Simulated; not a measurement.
Results of PBE (PAW) for zinc-blende CuBr.

Run with plane-wave cutoff 520 eV, 10×10×10 k mesh, Fermi–Dirac smearing 0.01 eV, no spin polarisation, scalar-relativistic PAW data made under PBE.

Results at a series of volumes:

```tsv
V (Å³/atom)	E − E_lowest (meV/atom)	P (GPa)
22.024	12.79	3.11
22.493	5.43	1.94
22.962	1.29	0.91
23.430	0.00	-0.01
23.899	1.22	-0.81
24.368	4.67	-1.53
24.836	10.07	-2.16
```

Problem. Estimate the bulk modulus from the pressures at 22.962 and 23.899 Å³/atom, and compare it with a fit to all energies.

Solution. B = −V dP/dV. Between V = 22.962 and 23.899 Å³/atom, dP/dV = (-0.81 − (0.91))/(23.899 − 22.962) = -1.84 GPa per Å³/atom; at the midpoint 23.431 Å³/atom this gives B ≈ 43.0 GPa. The third-order Birch–Murnaghan fit gives V0 = 23.427 Å³/atom, B0 = 43.0 GPa, B′ = 5.2, which lies within 1 % of that estimate.

Measured, for comparison: bulk modulus 36.6 GPa (temperature not stated, not corrected to a static lattice; as tabulated in Gopakumar et al. (2017), arXiv:1612.07068); equilibrium volume per atom 22.86 Å³/atom (low temperature, extrapolated to low temperature; as tabulated in arXiv:1206.3780). Computed (rounded) less measured: bulk modulus +17 %, equilibrium volume per atom +2.5 %.

The program is a quantum-chemistry and plane-wave code.
